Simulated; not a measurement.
Chalcopyrite AgGaSe₂ was calculated with r²SCAN (plane waves, PAW).

Run with plane-wave cutoff 560 eV, 8×8×8 k mesh, Fermi–Dirac smearing 0.01 eV, no spin polarisation, scalar-relativistic PAW data made under PBE.

Computed at the level's own relaxed cell.

Problem. What does this level give for the band gap, bulk modulus and equilibrium volume per atom?

Solution. 
band gap: 0.84 eV
bulk modulus: 57.4 GPa
equilibrium volume per atom: 24.87 Å³/atom

Measured, for comparison: band gap 1.83 eV (temperature not stated, no zero-point or thermal correction, direct or pseudo-direct at Γ; as tabulated in Ghosh et al. (2024), arXiv:2401.16805).

Note: the bulk modulus comes from volumes at which shape and atoms were relaxed.

Spin–orbit coupling is not included.

Static lattice: no zero-point or thermal effects.

The result took about 80 core-minutes (a rough figure).

The program is an electronic-structure code.
